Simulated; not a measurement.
**P₂F+ (quintet): one geometry, many settings**

Aim: run P₂F+ (quintet) at one geometry under a spread of methods and options, and see what each costs and gives.

Program: an electronic-structure code, Gaussian basis. Level of theory: the settings change from run to run. These are calculated values, not measurements.

33 further runs of the same task are left out: 11 for a known fault of the program, 10 that didn't finish, 12 set aside as unsound or not needed.

**1. The geometry**

The geometry is a PBE0/def2-TZVP stationary point (not a proven minimum) of the parent state, kept for this charge and spin.

3 atoms, charge 1, spin multiplicity 5.

Atoms are counted from 1 here; the program's logs count them from 0.

Bond lengths: F1–P2 1.607 Å, P2–P3 2.278 Å. Angles: F1–P2–P3 98.1°.

**2. HF/STO-3G**

The input, in.yaml:

```yaml
crystal:
  periodic: [false, false, false]
  atoms:
    - {symbol: F, position_ang: [0.000000, -0.771205, 1.406859]}
    - {symbol: P, position_ang: [0.000000, 0.637627, 0.634340]}
    - {symbol: P, position_ang: [0.000000, -0.164593, -1.497266]}
basis:
  gaussian: {orbitals: STO-3G}
total_charge: 1
magnetization: {spin_polarized: true, initial_magnetization: 4}
hamiltonian: {xc: hf}
accuracy: high
output: {forces: true, orbitals: {seedname: orbitals}}
```

Launch:

```sh
dft run in.yaml --threads 1 --pin off --events-out ev --progress --plain --max-ram 2393MiB
```

The program printed:

```text
Functional definition: HF
  name "HF"
  cite "Fock, Z. Phys. 61, 126 (1930) doi:10.1007/BF01340294"
  parent pbe
  exchange = exact_x
  correlation = 0
408 factors; integrals over basis functions are off by at most 3.3e-8 eV
mean field evaluation 1: about -20993.8372 eV, gradient 1.6e1 eV
mean field evaluation 2: about -20993.9142 eV, gradient 1.6e1 eV
mean field evaluation 4: about -20996.7511 eV, gradient 2.0e0 eV
mean field evaluation 8: about -20996.8765 eV, gradient 2.0e-3 eV
mean field -20996.87389003 eV, -771.6208832664 hartree, gradient 9.0e-8 eV, S^2 6.023732; 0 other end points of the search recorded, 0 dependent functions left out
the calculation of the forces begins
reference -20996.87389003 eV, -771.6208832664 hartree; 21, 17 occupied and 2, 6 virtual orbitals, 408 factors
Total energy: -20996.87389003 eV, -771.6208832664 hartree
Atom 0 at     0.000000    -0.771205     1.406859 Å, force    -0.000000     0.577861    -0.149697 eV/Å
Atom 1 at     0.000000     0.637627     0.634340 Å, force     0.000000    -0.106358     1.696118 eV/Å
Atom 2 at     0.000000    -0.164593    -1.497266 Å, force     0.000000    -0.471503    -1.546421 eV/Å
Dipole moment:     0.000000     0.299165    -0.428324 e Å
```

Run time: 1.3 s. Hardware: 1 thread of Intel Xeon at 2.50GHz, shared host.

From the report: ⟨S²⟩ of the determinant 6.024 (pure quintet: 6.00).

**3. MRCISD+Q(relaxed)(4,5)/STO-3G**

Edit in.yaml of step 2 so:

```diff
@@ -9,5 +9,3 @@
 total_charge: 1
-magnetization: {spin_polarized: true, initial_magnetization: 4}
-hamiltonian: {xc: hf}
-accuracy: high
-output: {forces: true, orbitals: {seedname: orbitals}}
+magnetization: {spin_polarized: false, initial_magnetization: 4}
+correlation: {method: fic_mrcisd_q_relaxed, electrons: all, active_space: {window: {electrons: 4, orbitals: 5}}}
```

Launched as before.

The program printed, shortened:

```text
Functional definition: HF
  name "HF"
  cite "Fock, Z. Phys. 61, 126 (1930) doi:10.1007/BF01340294"
  parent pbe
[...]
262 factors; integrals over basis functions are off by at most 1.5e-5 eV
[...]
mean field -20996.74268371 eV, -771.6160615228 hartree, gradient 6.8e-7 eV, S^2 6.000000; 2 other end points of the search recorded, 0 dependent functions left out
reference -20996.74268371 eV, -771.6160615228 hartree; 21, 17 occupied and 2, 6 virtual orbitals, 262 factors
state -20996.74268371 eV, -771.6160615228 hartree
contracted CI cycle   1: correlation 0.00000000 eV, 0.0000000000 hartree, residual 9.60e0 eV
contracted CI cycle   2: correlation -1.89924560 eV, -0.0697959884 hartree, residual 2.53e0 eV
contracted CI cycle   3: correlation -2.11444385 eV, -0.0777043781 hartree, residual 1.06e0 eV
contracted CI cycle   4: correlation -2.14810214 eV, -0.0789412978 hartree, residual 5.29e-1 eV
contracted CI cycle   5: correlation -2.15613961 eV, -0.0792366691 hartree, residual 2.12e-1 eV
contracted CI cycle   6: correlation -2.15752516 eV, -0.0792875872 hartree, residual 7.60e-2 eV
contracted CI cycle   7: correlation -2.15769344 eV, -0.0792937714 hartree, residual 2.85e-2 eV
contracted CI cycle   8: correlation -2.15771777 eV, -0.0792946654 hartree, residual 1.17e-2 eV
contracted CI cycle   9: correlation -2.15772157 eV, -0.0792948053 hartree, residual 4.62e-3 eV
contracted CI cycle  10: correlation -2.15772243 eV, -0.0792948367 hartree, residual 2.45e-3 eV
state -20996.74268371 eV, -771.6160615228 hartree; corrected -20999.09685627 eV, -771.7025757688 hartree
WARN: 1 active orbitals are nearly empty or full. The corrections depend on them more than the energy does, and are more stable in an active space without them
Total energy: -20999.09685627 eV, -771.7025757688 hartree
```

Run time: 3.5 s. Hardware: 1 thread of Intel Xeon at 2.50GHz, shared host.

From the report: 3 determinants; active occupations 1.00, 1.00, 1.00, 1.00, 0.00. 

**4. NEVPT2(8,7)/6-31G**

The input, in.yaml:

```yaml
crystal:
  periodic: [false, false, false]
  atoms:
    - {symbol: F, position_ang: [0.000000, -0.771205, 1.406859]}
    - {symbol: P, position_ang: [0.000000, 0.637627, 0.634340]}
    - {symbol: P, position_ang: [0.000000, -0.164593, -1.497266]}
basis:
  gaussian: {orbitals: 6-31G}
total_charge: 1
magnetization: {spin_polarized: false, initial_magnetization: 4}
correlation: {method: sc_nevpt2, electrons: all, active_space: {window: {electrons: 8, orbitals: 7}}}
output: {forces: true}
```

Same command.

The program printed, shortened:

```text
Functional definition: HF
  name "HF"
  cite "Fock, Z. Phys. 61, 126 (1930) doi:10.1007/BF01340294"
  parent pbe
[...]
355 factors; integrals over basis functions are off by at most 1.6e-4 eV
[...]
mean field -21236.30247754 eV, -780.4197215668 hartree, gradient 4.4e-6 eV, S^2 6.000000; 4 other end points of the search recorded, 0 dependent functions left out
reference -21236.30247754 eV, -780.4197215668 hartree; 21, 17 occupied and 14, 18 virtual orbitals, 355 factors
state -21237.10222783 eV, -780.4491118480 hartree
state -21237.10222783 eV, -780.4491118480 hartree; corrected -21241.54640633 eV, -780.6124323953 hartree
state -21236.95746933 eV, -780.4437920713 hartree
state -21236.95746933 eV, -780.4437920713 hartree; corrected -21241.73018729 eV, -780.6191862212 hartree
state -21236.95746933 eV, -780.4437920713 hartree; corrected -21241.73018729 eV, -780.6191862212 hartree
the orbitals are reached from a further start. From the first start the search ends at -21237.10220159 eV, -780.4491108834 hartree
[...]
WARN: the results are in doubt because another end's mean lies 0.145 eV lower, and its corrected mean 0.184 eV higher
Total energy: -21241.73018729 eV, -780.6191862212 hartree
Atom 0 at     0.000000    -0.771205     1.406859 Å, force     0.000000    -2.616977     1.580247 eV/Å
Atom 1 at     0.000000     0.637627     0.634340 Å, force    -0.000000     3.638951     1.390364 eV/Å
Atom 2 at     0.000000    -0.164593    -1.497266 Å, force     0.000000    -1.021974    -2.970611 eV/Å
Dipole moment:     0.000000     0.476564    -0.547123 e Å
In doubt: another end's mean lies 0.145 eV lower, and its corrected mean 0.184 eV higher
```

Wall time 11 s (1 thread of Intel Xeon at 2.50GHz, shared host).

From the report: 75 determinants; active occupations 1.99, 1.97, 1.00, 1.00, 1.00, 1.00, 0.04. The program marks this result as in doubt; its last lines say why.

**5. CASCI(10,7)/STO-3G**

The input, in.yaml:

```yaml
crystal:
  periodic: [false, false, false]
  atoms:
    - {symbol: F, position_ang: [0.000000, -0.771205, 1.406859]}
    - {symbol: P, position_ang: [0.000000, 0.637627, 0.634340]}
    - {symbol: P, position_ang: [0.000000, -0.164593, -1.497266]}
basis:
  gaussian: {orbitals: STO-3G}
total_charge: 1
magnetization: {spin_polarized: false, initial_magnetization: 4}
correlation: {active_space: {window: {electrons: 10, orbitals: 7}, fixed_orbitals: true, states: [{multiplicity: 5, weights: [1, 1]}], root: 0}}
output: {forces: true}
```

The command is unchanged.

The program printed, shortened:

```text
Functional definition: HF
  name "HF"
  cite "Fock, Z. Phys. 61, 126 (1930) doi:10.1007/BF01340294"
  parent pbe
[...]
393 factors; integrals over basis functions are off by at most 4.6e-8 eV
[...]
mean field -20996.74278111 eV, -771.6160651025 hartree, gradient 7.1e-7 eV, S^2 6.000000; 2 other end points of the search recorded, 0 dependent functions left out
reference -20996.74278111 eV, -771.6160651025 hartree; 21, 17 occupied and 2, 6 virtual orbitals, 393 factors
state -20996.78360520 eV, -771.6175653600 hartree
state -20991.62553750 eV, -771.4280098683 hartree
[...]
Total energy: -20996.78360520 eV, -771.6175653600 hartree
Atom 0 at     0.000000    -0.771205     1.406859 Å, force    -0.000000     0.771219    -0.280890 eV/Å
Atom 1 at     0.000000     0.637627     0.634340 Å, force     0.000000    -0.328653     1.706222 eV/Å
Atom 2 at     0.000000    -0.164593    -1.497266 Å, force     0.000000    -0.442566    -1.425333 eV/Å
Dipole moment:     0.000000     0.279767    -0.428959 e Å
```

Wall time 2.5 s (1 thread of Intel Xeon at 2.50GHz, shared host).

From the report: 19 determinants; active occupations (of the averaged states) 2.00, 2.00, 1.50, 1.50, 1.00, 1.00, 1.00.

**6. MP2 on UHF/6-31G**

The input, in.yaml:

```yaml
crystal:
  periodic: [false, false, false]
  atoms:
    - {symbol: F, position_ang: [0.000000, -0.771205, 1.406859]}
    - {symbol: P, position_ang: [0.000000, 0.637627, 0.634340]}
    - {symbol: P, position_ang: [0.000000, -0.164593, -1.497266]}
basis:
  gaussian: {orbitals: 6-31G}
total_charge: 1
magnetization: {spin_polarized: true, initial_magnetization: 4}
hamiltonian: {pseudopotentials: {relativity: scalar}}
correlation: {method: mp2, electrons: outside_noble_gas}
```

Launched as before.

The program printed:

```text
Functional definition: HF
  name "HF"
  cite "Fock, Z. Phys. 61, 126 (1930) doi:10.1007/BF01340294"
  parent pbe
  exchange = exact_x
  correlation = 0
361 factors; integrals over basis functions are off by at most 1.5e-4 eV
mean field evaluation 1: about -21273.5957 eV, gradient 3.4e1 eV
mean field evaluation 2: about -21273.8220 eV, gradient 3.3e1 eV
mean field evaluation 4: about -21278.3837 eV, gradient 2.6e0 eV
mean field evaluation 8: about -21278.5664 eV, gradient 2.3e-1 eV
mean field evaluation 16: about -21278.5679 eV, gradient 1.3e-6 eV
mean field -21278.56793013 eV, -781.9729483007 hartree, gradient 3.6e-6 eV, S^2 6.029820; 1 other end points of the search recorded, 0 dependent functions left out
11 core orbitals not correlated: weight in the atoms' cores, before any rotation towards them, 1.000 or more for the frozen orbitals, at most 0.000 for the correlated occupied ones
reference -21278.56793013 eV, -781.9729483007 hartree; 10, 6 occupied and 14, 18 virtual orbitals, 361 factors
second order -4.92647591 eV of doubles, -0.00000000 eV of singles
Total energy: -21283.49440603 eV, -782.1539929511 hartree
Relativity: scalar
```

Run time: 2.4 s. Hardware: 1 thread of Intel Xeon at 2.50GHz, shared host.

From the report: ⟨S²⟩ of the determinant 6.030 (pure quintet: 6.00).

**7. CASSCF(4,7)/cc-pVDZ**

The input, in.yaml:

```yaml
crystal:
  periodic: [false, false, false]
  atoms:
    - {symbol: F, position_ang: [0.000000, -0.771205, 1.406859]}
    - {symbol: P, position_ang: [0.000000, 0.637627, 0.634340]}
    - {symbol: P, position_ang: [0.000000, -0.164593, -1.497266]}
basis:
  gaussian: {orbitals: cc-pVDZ}
total_charge: 1
magnetization: {spin_polarized: false, initial_magnetization: 4}
correlation: {active_space: {window: {electrons: 4, orbitals: 7}, states: [{multiplicity: 5, weights: [1, 1, 0.5, 1]}], root: 0}}
```

The command is unchanged.

The program printed:

```text
Functional definition: HF
  name "HF"
  cite "Fock, Z. Phys. 61, 126 (1930) doi:10.1007/BF01340294"
  parent pbe
  exchange = exact_x
  correlation = 0
912 factors; integrals over basis functions are off by at most 1.5e-7 eV
mean field evaluation 1: about -21234.3860 eV, gradient 4.9e1 eV
mean field evaluation 2: about -21234.4442 eV, gradient 4.9e1 eV
mean field evaluation 4: about -21239.5350 eV, gradient 6.4e0 eV
mean field evaluation 8: about -21239.7146 eV, gradient 6.7e-1 eV
mean field evaluation 16: about -21239.7181 eV, gradient 2.5e-6 eV
mean field evaluation 32: about -21234.6488 eV, gradient 8.0e-3 eV
mean field -21239.71810816 eV, -780.5452436769 hartree, gradient 2.5e-6 eV, S^2 6.000000; 4 other end points of the search recorded, 0 dependent functions left out
reference -21239.71810816 eV, -780.5452436769 hartree; 21, 17 occupied and 29, 33 virtual orbitals, 912 factors
state -21239.70657124 eV, -780.5448197028 hartree
state -21235.99190364 eV, -780.4083081863 hartree
state -21234.70948467 eV, -780.3611801584 hartree
state -21234.45726112 eV, -780.3519111141 hartree
Total energy: -21239.70657124 eV, -780.5448197028 hartree
```

Wall time 22 s (1 thread of Intel Xeon at 2.50GHz, shared host).

From the report: 35 determinants; active occupations (of the averaged states) 0.99, 0.97, 0.71, 0.60, 0.57, 0.15, 0.00.

**8. MP2 on UHF/cc-pVDZ**

The input, in.yaml:

```yaml
crystal:
  periodic: [false, false, false]
  atoms:
    - {symbol: F, position_ang: [0.000000, -0.771205, 1.406859]}
    - {symbol: P, position_ang: [0.000000, 0.637627, 0.634340]}
    - {symbol: P, position_ang: [0.000000, -0.164593, -1.497266]}
basis:
  gaussian: {orbitals: cc-pVDZ, point_charges: [{charge: 1.00, position_ang: [2.734, -0.314, -0.917]}]}
total_charge: 1
magnetization: {spin_polarized: true, initial_magnetization: 4}
correlation: {method: mp2, electrons: valence}
output: {forces: true}
```

The command is unchanged.

The program printed, shortened:

```text
Functional definition: HF
  name "HF"
  cite "Fock, Z. Phys. 61, 126 (1930) doi:10.1007/BF01340294"
  parent pbe
[...]
515 factors; integrals over basis functions are off by at most 1.1e-3 eV
[...]
mean field -21235.59580826 eV, -780.3937519497 hartree, gradient 7.2e-6 eV, S^2 6.030143; 0 other end points of the search recorded, 0 dependent functions left out
11 core orbitals not correlated: weight in the atoms' cores, before any rotation towards them, 1.000 or more for the frozen orbitals, at most 0.000 for the correlated occupied ones
reference -21235.59580826 eV, -780.3937519497 hartree; 10, 6 occupied and 29, 33 virtual orbitals, 515 factors
second order -9.20110381 eV of doubles, -0.00000000 eV of singles
[...]
Total energy: -21244.79691207 eV, -780.7318862779 hartree
Atom 0 at     0.000000    -0.771205     1.406859 Å, force     0.024965     0.551575    -0.187821 eV/Å
Atom 1 at     0.000000     0.637627     0.634340 Å, force    -0.553382     0.217929     2.236932 eV/Å
Atom 2 at     0.000000    -0.164593    -1.497266 Å, force    -0.408747    -0.550375    -1.843081 eV/Å
Dipole moment:    -0.311255     0.441675    -0.284569 e Å
```

Wall time 4.5 s (1 thread of Intel Xeon at 2.50GHz, shared host).

From the report: ⟨S²⟩ of the determinant 6.030 (pure quintet: 6.00).

**9. CCSD(T) on ROHF/def2-mTZVP**

The input, in.yaml:

```yaml
crystal:
  periodic: [false, false, false]
  atoms:
    - {symbol: F, position_ang: [0.000000, -0.771205, 1.406859]}
    - {symbol: P, position_ang: [0.000000, 0.637627, 0.634340]}
    - {symbol: P, position_ang: [0.000000, -0.164593, -1.497266]}
basis:
  gaussian: {orbitals: def2-mTZVP, fitting: {mean_field: def2-universal-jkfit}}
total_charge: 1
magnetization: {spin_polarized: false, initial_magnetization: 4}
hamiltonian: {pseudopotentials: {relativity: none}}
correlation: {method: ccsd_t, electrons: outside_noble_gas}
scf: {omitted_lower_state_checks: [cluster_reference]}
```

The command is unchanged.

The program printed, shortened:

```text
Functional definition: HF
  name "HF"
  cite "Fock, Z. Phys. 61, 126 (1930) doi:10.1007/BF01340294"
  parent pbe
[...]
333 factors; integrals over basis functions are off by at most 1.6e0 eV
[...]
mean field -21240.96064443 eV, -780.5909060425 hartree, gradient 6.8e-6 eV, S^2 6.000000; 5 other end points of the search recorded, 0 dependent functions left out
11 core orbitals not correlated: weight in the atoms' cores, before any rotation towards them, 1.000 or more for the frozen orbitals, at most 0.000 for the correlated occupied ones
reference -21240.96064443 eV, -780.5909060425 hartree; 10, 6 occupied and 42, 46 virtual orbitals, 333 factors
second order -9.44927739 eV of doubles, -0.11336410 eV of singles
cycle   1  -9.80718252 eV  change   -2.4e-1 eV  update   1.0e-1
[...]
cycle  12  -10.25283294 eV  change   -1.5e-5 eV  update   1.1e-5
perturbative correction -0.33697953 eV, -0.0123837692 hartree
Total energy: -21251.55045689 eV, -780.9800744725 hartree
Checks for a lower state left out: cluster_reference
```

Run time: 12 s. Hardware: 1 thread of Intel Xeon at 2.50GHz, shared host.

From the report: correlation -10.5898 eV; T1 0.024; largest double amplitude 0.08.

**10. MRCISD+Q(relaxed)(6,8)/6-31G**

The input, in.yaml:

```yaml
crystal:
  periodic: [false, false, false]
  atoms:
    - {symbol: F, position_ang: [0.000000, -0.771205, 1.406859]}
    - {symbol: P, position_ang: [0.000000, 0.637627, 0.634340]}
    - {symbol: P, position_ang: [0.000000, -0.164593, -1.497266]}
basis:
  gaussian: {orbitals: 6-31G}
total_charge: 1
magnetization: {spin_polarized: false, initial_magnetization: 4}
correlation: {method: fic_mrcisd_q_relaxed, electrons: outside_noble_gas, active_space: {window: {electrons: 6, orbitals: 8}}}
scf: {lower_state_search: light}
```

Same command.

The program printed, shortened:

```text
Functional definition: HF
  name "HF"
  cite "Fock, Z. Phys. 61, 126 (1930) doi:10.1007/BF01340294"
  parent pbe
[...]
355 factors; integrals over basis functions are off by at most 1.6e-4 eV
[...]
mean field -21236.30247754 eV, -780.4197215668 hartree, gradient 4.4e-6 eV, S^2 6.000000; 4 other end points of the search recorded, 0 dependent functions left out
reference -21236.30247754 eV, -780.4197215668 hartree; 21, 17 occupied and 14, 18 virtual orbitals, 355 factors
state -21237.01128135 eV, -780.4457696263 hartree
contracted CI cycle   1: correlation 0.00000000 eV, 0.0000000000 hartree, residual 2.16e1 eV
contracted CI cycle   2: correlation -4.30850422 eV, -0.1583346098 hartree, residual 3.36e0 eV
contracted CI cycle   3: correlation -4.49929283 eV, -0.1653459619 hartree, residual 1.33e0 eV
contracted CI cycle   4: correlation -4.52720312 eV, -0.1663716461 hartree, residual 3.86e-1 eV
[...]
contracted CI cycle   6: correlation -4.51268656 eV, -0.1658381724 hartree, residual 1.45e-1 eV
contracted CI cycle   7: correlation -4.51304587 eV, -0.1658513766 hartree, residual 6.55e-2 eV
contracted CI cycle   8: correlation -4.51312239 eV, -0.1658541886 hartree, residual 2.67e-2 eV
contracted CI cycle   9: correlation -4.51313336 eV, -0.1658545918 hartree, residual 1.16e-2 eV
contracted CI cycle  10: correlation -4.51313548 eV, -0.1658546697 hartree, residual 4.74e-3 eV
contracted CI cycle  11: correlation -4.51313584 eV, -0.1658546831 hartree, residual 2.03e-3 eV
contracted CI cycle  12: correlation -4.51313591 eV, -0.1658546856 hartree, residual 8.48e-4 eV
state -21237.00508614 eV, -780.4455419567 hartree; corrected -21241.88063361 eV, -780.6247150212 hartree
state -21237.00508614 eV, -780.4455419567 hartree; corrected -21241.88063361 eV, -780.6247150212 hartree
WARN: the results are in doubt because another end's mean lies 0.006 eV lower, and its corrected mean 0.031 eV higher
Total energy: -21241.88063361 eV, -780.6247150212 hartree
In doubt: another end's mean lies 0.006 eV lower, and its corrected mean 0.031 eV higher
```

It took 25 s on 1 thread of Intel Xeon at 2.50GHz, shared host; peak memory 0.28 GiB.

From the report: 230 determinants; active occupations 1.97, 1.00, 1.00, 1.00, 1.00, 0.03, 0.00, 0.00. Mind the lines of doubt at the end of the log.

**11. All runs side by side**

 † marks a result that the program doubts.

```csv
level,correlated,functions,energy (eV),time
HF/STO-3G,,23,-20996.8739,1.3 s
"MRCISD+Q(relaxed)(4,5)/STO-3G †",all,23,-20999.0969,3.5 s
"NEVPT2(8,7)/6-31G †",all,35,-21241.7302,11 s
"CASCI(10,7)/STO-3G (lowest root of an average)",,23,-20996.7836,2.5 s
MP2 on UHF/6-31G (relativity set),outside noble gas,35,-21283.4944,2.4 s
"CASSCF(4,7)/cc-pVDZ (lowest root of an average)",,50,-21239.7066,22 s
MP2 on UHF/cc-pVDZ (beside a point charge),valence,50,-21244.7969,4.5 s
CCSD(T) on ROHF/def2-mTZVP,outside noble gas,63,-21251.5505,12 s
"MRCISD+Q(relaxed)(6,8)/6-31G †",outside noble gas,35,-21241.8806,25 s
```

**12. Summary of results**

```
quantity                                 value
    runs                                     9
quickest                      HF/STO-3G, 1.3 s
 slowest  MRCISD+Q(relaxed)(6,8)/6-31G †, 25 s
```

Total energies in different bases, with other cores or another treatment of relativity can't be set against each other. MRCISD+Q(relaxed)(6,8)/6-31G † took 20 times as long as HF/STO-3G; the jobs differ in more than the method.
